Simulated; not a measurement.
According to the unnamed program at the LDA level (PAW), Bi$_{2}$Te$_{3}$ in the trigonal phase (R-3m; Bi on 6c, Te on 6c, Te on 3a) relaxes to a = 4.354 Å, c = 29.870 Å. Bi has 6 nearest neighbours from 3.04 Å (octahedral); Te on 3a has 6 nearest neighbours from 3.21 Å (octahedral). Against the elements it lies at -0.21 eV/atom, with no fitted shifts.

The Kohn–Sham gap is 0.15 eV (direct). The valence maximum lies at Γ and the conduction minimum at Γ. The electron mass is 0.066, 0.066, 0.075 mₑ (principal values). The hole mass is 0.042, 0.042, 0.079 mₑ (principal values).

The bulk modulus is 37.9 GPa. The relaxed-ion elastic constants in GPa are C11 = 80.5, C12 = 21.0, C13 = 30.9, C14 = -18.9, C33 = 55.9, C44 = 37.2. The elastic constants imply a Debye temperature near 181 K. Without the LO–TO term the highest mode at Γ lies at 4.22 THz.

Measured, for comparison: a (Å) 4.386 [temperature not stated; as given in Xin Luo, Michael B. Sullivan, Su Ying Quek, Physical Review B (2012), arXiv:1308.1523] against 4.354; c (Å) 30.497 [temperature not stated; as given in Xin Luo, Michael B. Sullivan, Su Ying Quek, Physical Review B (2012), arXiv:1308.1523] against 29.870; B₀ (GPa) 37.0 [temperature not stated; sources disagree; as given in Cormac Toher, Corey Oses, Jose J. Plata et al., Physical Review Materials (2017), arXiv:1611.05714] against 37.9. The calculation is for a static lattice.

Symmetry was held in the LDA relaxation. A crystal of weakly bound layers computed without a dispersion correction: the cell and the soft elastic constants depend strongly on that. The references are the lowest solids computed at this level, not always the standard phases. Spin–orbit coupling is left out wherever it is not named.

Potentials: the earlier of the program's two PAW sets. The files were generated under PBE; for other functionals the program regenerates the frozen cores, and for LDA and PBEsol the local potential too.
